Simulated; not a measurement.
We consider rock-salt BaSe, described by PBEsol+SOC (PAW).

Settings: plane-wave cutoff 520 eV, 10×10×10 k mesh, Fermi–Dirac smearing 0.01 eV, PAW data made under PBE.

Computed points:

```csv
V (Å³/atom),E − E_lowest (meV/atom)
32.986,17.78
33.687,7.61
34.389,1.83
35.091,0.00
35.793,1.70
36.495,6.57
37.197,14.27
```

Problem. What bulk modulus B0 and pressure derivative B′ does a third-order Birch–Murnaghan fit give?

Solution. V0 = 35.091 Å³/atom, B0 = 40.3 GPa, B′ = 4.5 (fit to the energies at full precision).

Measured, for comparison: equilibrium volume per atom 35.85 Å³/atom (room temperature, no zero-point or thermal correction; as tabulated in Lucero et al. (2012), arXiv:1111.4515). Computed (rounded) less measured: equilibrium volume per atom -2.1 %.

The computed numbers hold no vibrational or temperature effects.

Cost on a shared machine: very roughly 4 core-minutes.
